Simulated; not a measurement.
# SiH+ (triplet): one geometry, many settings at distance Si1–H2 = 1.696 Å

Aim: run SiH+ (triplet) at one geometry under a spread of methods and options, and see what each costs and gives.

Program: an electronic-structure code, Gaussian basis. Level of theory: the settings change from run to run. These are calculated values, not measurements.

17 further runs of the same task are left out: 2 for a known fault of the program, 12 that didn't finish, 3 set aside as unsound or not needed.

**1. The system**

The geometry derives from a PBE0/def2-TZVP stationary point (not a proven minimum). One bond is set to the value named and the two fragments are kept rigid.

2 atoms, charge 1, spin multiplicity 3.

Atoms are counted from 1 here; the program's logs count them from 0.

Bond lengths: Si1–H2 1.696 Å.

**2. BCCD on UHF/cc-pVTZ-DK**

in.yaml

```yaml
crystal:
  periodic: [false, false, false]
  atoms:
    - {symbol: Si, position_ang: [0.000000, 0.000000, 0.000000]}
    - {symbol: H, position_ang: [0.000000, 0.000000, 1.696000]}
basis:
  gaussian: {orbitals: cc-pVTZ-DK}
total_charge: 1
magnetization: {spin_polarized: true, initial_magnetization: 2}
correlation: {method: bccd, electrons: all}
scf: {omitted_lower_state_checks: [cluster_reference]}
```

The run is started by

```console
$ dft run in.yaml --threads 1 --pin off --events-out ev --progress --plain --max-ram 2393MiB
```

Output:

```text
Functional definition: HF
  name "HF"
  cite "Fock, Z. Phys. 61, 126 (1930) doi:10.1007/BF01340294"
  parent pbe
  exchange = exact_x
  correlation = 0
these checks for a lower state are left out or cut short: cluster_reference
280 factors; integrals over basis functions are off by at most 1.0e-3 eV
mean field evaluation 1: about -7882.7678 eV, gradient 5.6e0 eV
mean field evaluation 2: about -7882.7731 eV, gradient 5.7e0 eV
mean field evaluation 4: about -7883.2284 eV, gradient 8.7e-1 eV
mean field evaluation 8: about -7883.2484 eV, gradient 3.9e-4 eV
mean field evaluation 16: about -7883.2484 eV, gradient 3.8e-5 eV
mean field -7883.24843385 eV, -289.7040364865 hartree, gradient 2.1e-6 eV, S^2 2.037263; 2 other end points of the search recorded, 0 dependent functions left out
reference -7883.24843385 eV, -289.7040364865 hartree; 8, 6 occupied and 40, 42 virtual orbitals, 280 factors
second order -2.81285416 eV of doubles, -0.00000000 eV of singles
cycle   1  -3.13380706 eV  change   -3.2e-1 eV  update   5.7e-2
cycle   2  -3.32918754 eV  change   -2.0e-1 eV  update   2.9e-2
cycle   3  -3.33123069 eV  change   -2.0e-3 eV  update   1.0e-2
cycle   4  -3.33526987 eV  change   -4.0e-3 eV  update   3.6e-3
cycle   5  -3.33492804 eV  change    3.4e-4 eV  update   1.3e-3
cycle   6  -3.33470366 eV  change    2.2e-4 eV  update   6.4e-4
cycle   7  -3.33484848 eV  change   -1.4e-4 eV  update   3.0e-4
cycle   8  -3.33491302 eV  change   -6.5e-5 eV  update   1.2e-4
cycle   9  -3.33486684 eV  change    4.6e-5 eV  update   3.5e-5
cycle  10  -3.33489469 eV  change   -2.8e-5 eV  update   1.1e-5
cycle  11  -3.33489219 eV  change    2.5e-6 eV  update   3.7e-6
Total energy: -7886.58332604 eV, -289.8265915139 hartree
Relativity: scalar
Checks for a lower state left out: cluster_reference
```

Run time: 1.7 s. Hardware: 1 thread of Intel Xeon Platinum 8259CL at 2.50GHz, shared host.

From the report: ⟨S²⟩ of the determinant 2.037 (pure triplet: 2.00); correlation -3.3349 eV; largest double amplitude 0.10.

**3. CCSDTQ on UHF/STO-3G**

in.yaml

```yaml
crystal:
  periodic: [false, false, false]
  atoms:
    - {symbol: Si, position_ang: [0.000000, 0.000000, 0.000000]}
    - {symbol: H, position_ang: [0.000000, 0.000000, 1.696000]}
basis:
  gaussian: {orbitals: STO-3G}
total_charge: 1
magnetization: {spin_polarized: true, initial_magnetization: 2}
correlation: {method: ccsdtq, electrons: valence, diis_vectors: 1}
```

Launched as before.

Output:

```text
Functional definition: HF
  name "HF"
  cite "Fock, Z. Phys. 61, 126 (1930) doi:10.1007/BF01340294"
  parent pbe
  exchange = exact_x
  correlation = 0
144 factors; integrals over basis functions are off by at most 2.5e-8 eV
mean field evaluation 1: about -7777.5108 eV, gradient 3.5e0 eV
mean field evaluation 2: about -7777.5127 eV, gradient 3.5e0 eV
mean field evaluation 4: about -7777.7482 eV, gradient 1.7e-1 eV
mean field evaluation 8: about -7777.7489 eV, gradient 1.4e-3 eV
mean field evaluation 16: about -7777.7489 eV, gradient 3.1e-3 eV
mean field evaluation 32: about -7777.7489 eV, gradient 2.7e-4 eV
mean field -7777.74886914 eV, -285.8269989934 hartree, gradient 1.6e-6 eV, S^2 2.035848; 2 other end points of the search recorded, 0 dependent functions left out
5 core orbitals not correlated: weight in the atoms' cores, before any rotation towards them, 1.000 or more for the frozen orbitals, at most 0.000 for the correlated occupied ones
reference -7777.74886914 eV, -285.8269989934 hartree; 3, 1 occupied and 2, 4 virtual orbitals, 144 factors
second order -0.40381023 eV of doubles, -0.00000000 eV of singles
cycle   1  -0.60398118 eV  change   -2.0e-1 eV  update   5.3e-2
cycle   2  -0.82236539 eV  change   -2.2e-1 eV  update   3.0e-2
cycle   3  -0.83504962 eV  change   -1.3e-2 eV  update   7.5e-3
cycle   4  -0.84282993 eV  change   -7.8e-3 eV  update   4.2e-3
cycle   5  -0.84250208 eV  change    3.3e-4 eV  update   1.7e-3
cycle   6  -0.84136687 eV  change    1.1e-3 eV  update   9.0e-4
cycle   7  -0.84070992 eV  change    6.6e-4 eV  update   3.5e-4
cycle   8  -0.84007029 eV  change    6.4e-4 eV  update   2.1e-4
cycle   9  -0.83991215 eV  change    1.6e-4 eV  update   1.0e-4
cycle  10  -0.83979555 eV  change    1.2e-4 eV  update   6.5e-5
cycle  11  -0.83979656 eV  change   -1.0e-6 eV  update   3.1e-5
cycle  12  -0.83980820 eV  change   -1.2e-5 eV  update   1.9e-5
cycle  13  -0.83981612 eV  change   -7.9e-6 eV  update   1.0e-5
cycle  14  -0.83982360 eV  change   -7.5e-6 eV  update   6.3e-6
cycle  15  -0.83982523 eV  change   -1.6e-6 eV  update   3.0e-6
cycle  16  -0.83982647 eV  change   -1.2e-6 eV  update   1.8e-6
cycle  17  -0.83982675 eV  change   -2.8e-7 eV  update   1.0e-6
cycle  18  -0.83982726 eV  change   -5.1e-7 eV  update   7.3e-7
cycle  19  -0.83982735 eV  change   -9.6e-8 eV  update   3.7e-7
Total energy: -7778.58869649 eV, -285.8578620794 hartree
```

Run time: 2.2 s. Hardware: 1 thread of Intel Xeon Platinum 8259CL at 2.50GHz, shared host.

From the report: ⟨S²⟩ of the determinant 2.036 (pure triplet: 2.00); correlation -0.8398 eV; T1 0.021; largest double amplitude 0.15.

**4. MRCISD+Q(2,9)/def2-mTZVP**

in.yaml

```yaml
crystal:
  periodic: [false, false, false]
  atoms:
    - {symbol: Si, position_ang: [0.000000, 0.000000, 0.000000]}
    - {symbol: H, position_ang: [0.000000, 0.000000, 1.696000]}
basis:
  gaussian: {orbitals: def2-mTZVP}
total_charge: 1
magnetization: {spin_polarized: false, initial_magnetization: 2}
correlation: {method: fic_mrcisd_q, electrons: outside_noble_gas, active_space: {window: {electrons: 2, orbitals: 9}}}
```

Launched as before.

Output:

```text
Functional definition: HF
  name "HF"
  cite "Fock, Z. Phys. 61, 126 (1930) doi:10.1007/BF01340294"
  parent pbe
  exchange = exact_x
  correlation = 0
218 factors; integrals over basis functions are off by at most 5.5e-4 eV
mean field evaluation 1: about -7866.0418 eV, gradient 4.9e0 eV
mean field evaluation 2: about -7866.0422 eV, gradient 4.9e0 eV
mean field evaluation 4: about -7866.3062 eV, gradient 4.8e-1 eV
mean field evaluation 8: about -7866.3275 eV, gradient 5.6e-2 eV
mean field evaluation 16: about -7866.3276 eV, gradient 8.4e-3 eV
mean field -7866.32757432 eV, -289.0822063679 hartree, gradient 1.1e-6 eV, S^2 2.000000; 2 other end points of the search recorded, 0 dependent functions left out
reference -7866.32757432 eV, -289.0822063679 hartree; 8, 6 occupied and 17, 19 virtual orbitals, 218 factors
state -7866.43402319 eV, -289.0861182916 hartree
contracted CI cycle   1: correlation 0.00000000 eV, 0.0000000000 hartree, residual 7.46e0 eV
contracted CI cycle   2: correlation -1.31350776 eV, -0.0482705197 hartree, residual 2.78e0 eV
contracted CI cycle   3: correlation -1.49270732 eV, -0.0548559820 hartree, residual 1.13e0 eV
contracted CI cycle   4: correlation -1.51827844 eV, -0.0557957035 hartree, residual 4.14e-1 eV
contracted CI cycle   5: correlation -1.52150681 eV, -0.0559143440 hartree, residual 1.43e-1 eV
contracted CI cycle   6: correlation -1.52198425 eV, -0.0559318895 hartree, residual 6.85e-2 eV
contracted CI cycle   7: correlation -1.52206434 eV, -0.0559348327 hartree, residual 2.41e-2 eV
contracted CI cycle   8: correlation -1.52207431 eV, -0.0559351992 hartree, residual 8.15e-3 eV
contracted CI cycle   9: correlation -1.52207547 eV, -0.0559352419 hartree, residual 2.94e-3 eV
contracted CI cycle  10: correlation -1.52207562 eV, -0.0559352472 hartree, residual 9.78e-4 eV
contracted CI cycle  11: correlation -1.52207563 eV, -0.0559352477 hartree, residual 2.87e-4 eV
state -7866.43402319 eV, -289.0861182916 hartree; corrected -7868.05962069 eV, -289.1458578980 hartree
WARN: 1 active orbitals are nearly empty or full. The corrections depend on them more than the energy does, and are more stable in an active space without them
Total energy: -7868.05962069 eV, -289.1458578980 hartree
```

It took 3.9 s on 1 thread of Intel Xeon Platinum 8259CL at 2.50GHz, shared host; peak memory 0.32 GiB.

From the report: 40 determinants; active occupations 1.00, 1.00, 0.00, 0.00, 0.00, 0.00, 0.00, 0.00, 0.00. The report marks this result as in doubt.

**5. CCSD on ROHF/aug-cc-pVDZ**

in.yaml

```yaml
crystal:
  periodic: [false, false, false]
  atoms:
    - {symbol: Si, position_ang: [0.000000, 0.000000, 0.000000]}
    - {symbol: H, position_ang: [0.000000, 0.000000, 1.696000]}
basis:
  gaussian: {orbitals: aug-cc-pVDZ}
total_charge: 1
magnetization: {spin_polarized: false, initial_magnetization: 2}
correlation: {method: ccsd, electrons: outside_noble_gas}
```

Launched as before.

Output:

```text
Functional definition: HF
  name "HF"
  cite "Fock, Z. Phys. 61, 126 (1930) doi:10.1007/BF01340294"
  parent pbe
  exchange = exact_x
  correlation = 0
363 factors; integrals over basis functions are off by at most 9.7e-4 eV
mean field evaluation 1: about -7866.1102 eV, gradient 4.5e0 eV
mean field evaluation 2: about -7866.1102 eV, gradient 4.5e0 eV
mean field evaluation 4: about -7866.4049 eV, gradient 6.3e-1 eV
mean field evaluation 8: about -7866.4329 eV, gradient 1.2e-1 eV
mean field evaluation 16: about -7866.3753 eV, gradient 1.4e0 eV
mean field evaluation 32: about -7866.4332 eV, gradient 3.2e-1 eV
mean field -7866.43416680 eV, -289.0861235695 hartree, gradient 2.7e-6 eV, S^2 2.000000; 2 other end points of the search recorded, 0 dependent functions left out
mean field evaluation 64: about -7866.6514 eV, gradient 2.1e-3 eV
5 core orbitals not correlated: weight in the atoms' cores, before any rotation towards them, 1.000 or more for the frozen orbitals, at most 0.000 for the correlated occupied ones
reference -7866.43416680 eV, -289.0861235695 hartree; 3, 1 occupied and 28, 30 virtual orbitals, 363 factors
second order -1.23609332 eV of doubles, -0.09394624 eV of singles
cycle   1  -1.66159089 eV  change   -3.3e-1 eV  update   5.8e-2
cycle   2  -1.83770680 eV  change   -1.8e-1 eV  update   3.1e-2
cycle   3  -1.86419100 eV  change   -2.6e-2 eV  update   1.4e-2
cycle   4  -1.87396771 eV  change   -9.8e-3 eV  update   4.7e-3
cycle   5  -1.87142800 eV  change    2.5e-3 eV  update   1.3e-3
cycle   6  -1.87201529 eV  change   -5.9e-4 eV  update   4.0e-4
cycle   7  -1.87209789 eV  change   -8.3e-5 eV  update   1.2e-4
cycle   8  -1.87200855 eV  change    8.9e-5 eV  update   3.3e-5
cycle   9  -1.87204077 eV  change   -3.2e-5 eV  update   1.0e-5
cycle  10  -1.87203053 eV  change    1.0e-5 eV  update   3.4e-6
cycle  11  -1.87203202 eV  change   -1.5e-6 eV  update   1.1e-6
Total energy: -7868.30619883 eV, -289.1549194774 hartree
```

It took 0.63 s on 1 thread of Intel Xeon Platinum 8259CL at 2.50GHz, shared host.

From the report: correlation -1.8720 eV; T1 0.048; largest double amplitude 0.10.

**6. BCCD(T) on ROHF/6-31G**

in.yaml

```yaml
crystal:
  periodic: [false, false, false]
  atoms:
    - {symbol: Si, position_ang: [0.000000, 0.000000, 0.000000]}
    - {symbol: H, position_ang: [0.000000, 0.000000, 1.696000]}
basis:
  gaussian: {orbitals: 6-31G}
total_charge: 1
magnetization: {spin_polarized: false, initial_magnetization: 2}
correlation: {method: bccd_t, electrons: all}
output: {forces: true}
```

Same command.

Output:

```text
Functional definition: HF
  name "HF"
  cite "Fock, Z. Phys. 61, 126 (1930) doi:10.1007/BF01340294"
  parent pbe
  exchange = exact_x
  correlation = 0
172 factors; integrals over basis functions are off by at most 2.2e-4 eV
mean field evaluation 1: about -7865.3699 eV, gradient 4.0e0 eV
mean field evaluation 2: about -7865.3719 eV, gradient 4.0e0 eV
mean field evaluation 4: about -7865.5798 eV, gradient 4.7e-1 eV
mean field evaluation 8: about -7865.6029 eV, gradient 7.2e-3 eV
mean field evaluation 16: about -7865.5752 eV, gradient 4.7e-1 eV
mean field evaluation 32: about -7865.6071 eV, gradient 3.0e-3 eV
mean field -7865.60294189 eV, -289.0555766173 hartree, gradient 7.9e-7 eV, S^2 2.000000; 2 other end points of the search recorded, 0 dependent functions left out
mean field evaluation 64: about -7865.7629 eV, gradient 4.0e-2 eV
reference -7865.60294189 eV, -289.0555766173 hartree; 8, 6 occupied and 7, 9 virtual orbitals, 172 factors
second order -0.70766798 eV of doubles, -0.05897687 eV of singles
cycle   1  -1.00397303 eV  change   -2.3e-1 eV  update   5.3e-2
cycle   2  -1.15686922 eV  change   -1.5e-1 eV  update   2.8e-2
cycle   3  -1.17353831 eV  change   -1.7e-2 eV  update   1.1e-2
cycle   4  -1.17877287 eV  change   -5.2e-3 eV  update   4.7e-3
cycle   5  -1.17630908 eV  change    2.5e-3 eV  update   2.1e-3
cycle   6  -1.17537371 eV  change    9.4e-4 eV  update   5.7e-4
cycle   7  -1.17545744 eV  change   -8.4e-5 eV  update   1.2e-4
cycle   8  -1.17537506 eV  change    8.2e-5 eV  update   3.1e-5
cycle   9  -1.17538881 eV  change   -1.4e-5 eV  update   9.2e-6
cycle  10  -1.17538734 eV  change    1.5e-6 eV  update   3.1e-6
cycle  11  -1.17538655 eV  change    7.9e-7 eV  update   1.3e-6
perturbative correction -0.00919626 eV, -0.0003379562 hartree
the calculation of the forces begins
Total energy: -7866.78752469 eV, -289.0991092324 hartree
Atom 0 at     0.000000     0.000000     0.000000 Å, force    -0.000000    -0.000000     0.775423 eV/Å
Atom 1 at     0.000000     0.000000     1.696000 Å, force    -0.000000    -0.000000    -0.775423 eV/Å
Dipole moment:     0.000000     0.000000     0.030978 e Å
```

Wall time 0.72 s (1 thread of Intel Xeon Platinum 8259CL at 2.50GHz, shared host).

From the report: correlation -1.1846 eV; largest double amplitude 0.13.

**7. HF/6-31G***

in.yaml

```yaml
crystal:
  periodic: [false, false, false]
  atoms:
    - {symbol: Si, position_ang: [0.000000, 0.000000, 0.000000]}
    - {symbol: H, position_ang: [0.000000, 0.000000, 1.696000]}
basis:
  gaussian: {orbitals: "6-31G*"}
total_charge: 1
magnetization: {spin_polarized: false, initial_magnetization: 2}
hamiltonian: {xc: hf}
output: {orbitals: {seedname: orbitals}}
```

Same command.

Output:

```text
Functional definition: HF
  name "HF"
  cite "Fock, Z. Phys. 61, 126 (1930) doi:10.1007/BF01340294"
  parent pbe
  exchange = exact_x
  correlation = 0
197 factors; integrals over basis functions are off by at most 1.0e-3 eV
mean field evaluation 1: about -7865.5862 eV, gradient 4.5e0 eV
mean field evaluation 2: about -7865.5882 eV, gradient 4.5e0 eV
mean field evaluation 4: about -7865.8328 eV, gradient 5.3e-1 eV
mean field evaluation 8: about -7865.8579 eV, gradient 4.6e-2 eV
mean field evaluation 16: about -7865.8342 eV, gradient 5.3e-1 eV
mean field -7865.85794471 eV, -289.0649477980 hartree, gradient 1.2e-5 eV, S^2 2.000000; 0 other end points of the search recorded, 0 dependent functions left out
reference -7865.85794471 eV, -289.0649477980 hartree; 8, 6 occupied and 13, 15 virtual orbitals, 197 factors
Total energy: -7865.85794471 eV, -289.0649477980 hartree
```

Run time: 0.15 s. Hardware: 1 thread of Intel Xeon Platinum 8259CL at 2.50GHz, shared host.

**8. MRCISD+Q(2,7)/6-31++G****

in.yaml

```yaml
crystal:
  periodic: [false, false, false]
  atoms:
    - {symbol: Si, position_ang: [0.000000, 0.000000, 0.000000]}
    - {symbol: H, position_ang: [0.000000, 0.000000, 1.696000]}
basis:
  gaussian: {orbitals: "6-31++G**"}
total_charge: 1
magnetization: {spin_polarized: false, initial_magnetization: 2}
correlation: {method: fic_mrcisd_q, electrons: outside_noble_gas, active_space: {window: {electrons: 2, orbitals: 7}, states: [{multiplicity: 3, weights: [0.5, 0.5, 0.5]}]}}
```

The command is unchanged.

Output:

```text
Functional definition: HF
  name "HF"
  cite "Fock, Z. Phys. 61, 126 (1930) doi:10.1007/BF01340294"
  parent pbe
  exchange = exact_x
  correlation = 0
411 factors; integrals over basis functions are off by at most 1.7e-7 eV
mean field evaluation 1: about -7865.6296 eV, gradient 4.6e0 eV
mean field evaluation 2: about -7865.6338 eV, gradient 4.7e0 eV
mean field evaluation 4: about -7865.9077 eV, gradient 5.6e-1 eV
mean field evaluation 8: about -7865.9339 eV, gradient 5.4e-2 eV
mean field evaluation 16: about -7865.9394 eV, gradient 2.4e-3 eV
mean field -7865.93404704 eV, -289.0677445070 hartree, gradient 4.6e-6 eV, S^2 2.000000; 2 other end points of the search recorded, 0 dependent functions left out
reference -7865.93404704 eV, -289.0677445070 hartree; 8, 6 occupied and 21, 23 virtual orbitals, 411 factors
state -7866.02234674 eV, -289.0709894612 hartree
state -7865.95110252 eV, -289.0683712846 hartree
state -7861.42917104 eV, -288.9021933676 hartree
contracted CI cycle   1: correlation 0.00000000 eV, 0.0000000000 hartree, residual 8.12e0 eV
contracted CI cycle   2: correlation -1.49250269 eV, -0.0548484623 hartree, residual 2.22e0 eV
contracted CI cycle   3: correlation -1.61232486 eV, -0.0592518457 hartree, residual 7.40e-1 eV
contracted CI cycle   4: correlation -1.62628176 eV, -0.0597647523 hartree, residual 2.43e-1 eV
contracted CI cycle   5: correlation -1.62773347 eV, -0.0598181016 hartree, residual 7.35e-2 eV
contracted CI cycle   6: correlation -1.62792866 eV, -0.0598252748 hartree, residual 3.14e-2 eV
contracted CI cycle   7: correlation -1.62795586 eV, -0.0598262742 hartree, residual 1.06e-2 eV
contracted CI cycle   8: correlation -1.62795823 eV, -0.0598263615 hartree, residual 3.18e-3 eV
contracted CI cycle   9: correlation -1.62795848 eV, -0.0598263706 hartree, residual 1.05e-3 eV
contracted CI cycle  10: correlation -1.62795851 eV, -0.0598263716 hartree, residual 2.95e-4 eV
state -7866.02234674 eV, -289.0709894612 hartree; corrected -7867.75257996 eV, -289.1345743594 hartree
contracted CI cycle   1: correlation 0.00000000 eV, 0.0000000000 hartree, residual 8.30e0 eV
contracted CI cycle   2: correlation -1.55168072 eV, -0.0570232146 hartree, residual 2.14e0 eV
contracted CI cycle   3: correlation -1.67033554 eV, -0.0613836989 hartree, residual 7.18e-1 eV
contracted CI cycle   4: correlation -1.68460538 eV, -0.0619081057 hartree, residual 2.40e-1 eV
contracted CI cycle   5: correlation -1.68615484 eV, -0.0619650474 hartree, residual 8.00e-2 eV
contracted CI cycle   6: correlation -1.68640744 eV, -0.0619743302 hartree, residual 3.24e-2 eV
contracted CI cycle   7: correlation -1.68643632 eV, -0.0619753915 hartree, residual 9.87e-3 eV
contracted CI cycle   8: correlation -1.68643848 eV, -0.0619754711 hartree, residual 3.04e-3 eV
contracted CI cycle   9: correlation -1.68643870 eV, -0.0619754791 hartree, residual 9.41e-4 eV
contracted CI cycle  10: correlation -1.68643872 eV, -0.0619754799 hartree, residual 2.65e-4 eV
state -7865.95110252 eV, -289.0683712846 hartree; corrected -7867.74414839 eV, -289.1342645048 hartree
contracted CI cycle   1: correlation 0.00000000 eV, 0.0000000000 hartree, residual 8.09e0 eV
contracted CI cycle   2: correlation -1.94374754 eV, -0.0714314044 hartree, residual 2.98e0 eV
contracted CI cycle   3: correlation -2.30889076 eV, -0.0848501703 hartree, residual 1.54e0 eV
contracted CI cycle   4: correlation -2.37341767 eV, -0.0872214905 hartree, residual 4.04e-1 eV
contracted CI cycle   5: correlation -2.37770769 eV, -0.0873791461 hartree, residual 1.15e-1 eV
contracted CI cycle   6: correlation -2.37804927 eV, -0.0873916987 hartree, residual 3.05e-2 eV
contracted CI cycle   7: correlation -2.37807101 eV, -0.0873924976 hartree, residual 7.49e-3 eV
contracted CI cycle   8: correlation -2.37807283 eV, -0.0873925647 hartree, residual 2.84e-3 eV
contracted CI cycle   9: correlation -2.37807309 eV, -0.0873925740 hartree, residual 9.26e-4 eV
contracted CI cycle  10: correlation -2.37807311 eV, -0.0873925749 hartree, residual 2.84e-4 eV
contracted CI cycle  11: correlation -2.37807311 eV, -0.0873925750 hartree, residual 7.45e-5 eV
state -7861.42917104 eV, -288.9021933676 hartree; corrected -7864.24371159 eV, -289.0056258251 hartree
Total energy: -7866.58014665 eV, -289.0914882298 hartree
```

Run time: 3.2 s. Hardware: 1 thread of Intel Xeon Platinum 8259CL at 2.50GHz, shared host.

From the report: 24 determinants; active occupations (of the averaged states) 0.67, 0.67, 0.66, 0.00, 0.00, 0.00, 0.00.

(Part 1 of 2 ends here.)
